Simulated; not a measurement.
# C2N2: one species, many methods

Aim: compute C2N2 with functionals from several rungs and with coupled cluster, and see how far each lands from CCSD(T) at the basis-set limit for the atomisation energy.

The runs use an electronic-structure code, Gaussian basis; functionals in def2-TZVPP, the program's frozen cores in correlated methods.

The runs, in order: LDA (SPW92), PBE-D4, revPBE-D4, BLYP-D4, r2SCAN-D4, B97M-V, PBE0-D4, B3LYP-D4, r2SCANh-D4, r2SCAN0-D4, HSE06-D4, BHLYP-D4, CAM-B3LYP-D4, LC-ωPBE, ωB97X-V, ωB97M-V, B2PLYP, PBE-QIDH; CCSD(T)/def2-SVP; CCSD(T)/def2-TZVPP; CCSD(T)/def2-QZVPP; extrapolation to the limit; RPA on PBE.

### 1 The geometry

The geometry comes from an earlier relaxation with PBE0-D4 in a triple-zeta def2 set; it is a stationary point.

SMILES `[C-]#[N+][N+]#[C-]`, 4 atoms, charge 0, spin multiplicity 1.

Atoms are counted from 1 here; the program's logs count them from 0.

Bond lengths: C1–N2 1.175 Å, N2–N3 1.265 Å, N3–C4 1.175 Å. Angles: C1–N2–N3 180.0°, N2–N3–C4 180.0°.

### 2 LDA

This LDA is Slater exchange with PW92 correlation.

in.yaml

```yaml
crystal:
  periodic: [false, false, false]
  atoms:
    - {symbol: C, position_ang: [-0.612041, 1.680129, 0.265363]}
    - {symbol: N, position_ang: [-0.214192, 0.588001, 0.092871]}
    - {symbol: N, position_ang: [0.214190, -0.588005, -0.092869]}
    - {symbol: C, position_ang: [0.612033, -1.680135, -0.265365]}
basis:
  gaussian: {orbitals: def2-TZVPP}
hamiltonian: {xc: lda}
output: {orbitals: {seedname: orbitals}}
```

Run with:

```sh
> dft run in.yaml --threads 4 --pin off --events-out ev --progress --plain --max-ram 10444MiB
```

After this run come: PBE-D4 (GGA); revPBE-D4 (GGA); BLYP-D4 (GGA); r2SCAN-D4 (meta-GGA); B97M-V (meta-GGA); PBE0-D4 (hybrid); B3LYP-D4 (hybrid); r2SCANh-D4 (hybrid); r2SCAN0-D4 (hybrid); HSE06-D4 (hybrid); BHLYP-D4 (hybrid); CAM-B3LYP-D4 (range-separated); LC-ωPBE (range-separated); ωB97X-V (range-separated); ωB97M-V (range-separated); B2PLYP (double hybrid); PBE-QIDH (double hybrid); CCSD(T) in def2-SVP; CCSD(T) in def2-TZVPP; CCSD(T) in def2-QZVPP; RPA on PBE orbitals.

**Question.** What will the summary of the whole plan be? Wanted: atomisation energy, CCSD(T)/CBS; farthest beyond LDA; mean size of error, GGA; mean size of error, meta-GGA; mean size of error, hybrid; mean size of error, range-separated; mean size of error, double hybrid; gap, smallest and largest; T1 diagnostic.

As calculated:

| quantity | value |
| --- | --- |
| atomisation energy, CCSD(T)/CBS | 424.2 kcal/mol |
| functionals within 2.1 kcal/mol (0.5 %) | none; nearest PBE-QIDH (-2.8 kcal/mol) |
| farthest beyond LDA | PBE-D4 (+45.3 kcal/mol) |
| mean size of error, GGA | 33.1 kcal/mol |
| mean size of error, meta-GGA | 4.9 kcal/mol |
| mean size of error, hybrid | 15.6 kcal/mol |
| mean size of error, range-separated | 8.7 kcal/mol |
| mean size of error, double hybrid | 3.9 kcal/mol |
| gap, smallest and largest | 5.19 eV (LDA (SPW92)), 13.55 eV (LC-ωPBE) |
| T1 diagnostic | 0.0165 |
| triples share of the correlation energy | 5.4 % |

**Reading.** LDA overbinds by 108.4 kcal/mol (26 %). PBE-D4 misses by +45.3 kcal/mol. Double hybrids carry the basis error of their MP2 part in triple zeta, and no dispersion term here, so their miss is partly the set-up's. By mean error the best rung here is double hybrid (3.9 kcal/mol) and the worst beyond LDA is GGA (33.1 kcal/mol). The gap between the best rungs is small, so their order is not settled. RPA and LDA stand outside this count. The reference freezes the cores and leaves out relativity and excitations past (T), so misses under about 2.1 kcal/mol can't be ranked. Hartree-Fock recovers 54 % of the binding; the rest is correlation. CCSD(T) in def2-SVP is off by -24.4 kcal/mol, more than most functionals: a good method in a small basis is no reference. The gap grows from 5.2 to 13.6 eV across the functionals, mostly with the share of exact exchange. Against the measured enthalpy of formation, CCSD(T)/CBS is off by +4.5 kcal/mol and PBE-D4 by -40.8 kcal/mol. Left out at every level are anharmonicity, which would lower the calculated values a little, and the spin-orbit lowering of the C atoms, which would raise them a little; core-valence correlation, missing in the reference, would lower it.

**Sources of the measured values.**

From Active Thermochemical Tables 1.112, for the gas of C2N2 at 298.15 K: enthalpy of formation 613 ± 1.7 kJ/mol.

Cost: 23 of the runs behind this (inputs of 4 atoms) needed 0.3 to 11 s of wall time each (median 0.9 s), on 4 threads of Arm Neoverse V1. Of these: CCSD(T)/def2-SVP single point, 0.4 s; revPBE-D4/def2-TZVPP single point, 0.5 s; LC-wPBE/def2-TZVPP single point, 0.65 s; r2SCAN-D4/def2-TZVPP single point, 1.1 s; CCSD(T)/def2-TZVPP single point, 1.8 s; CCSD(T)/def2-QZVPP single point, 11 s. Each time covers all that its run computed. The hosts were shared with other jobs. The program was a development build.
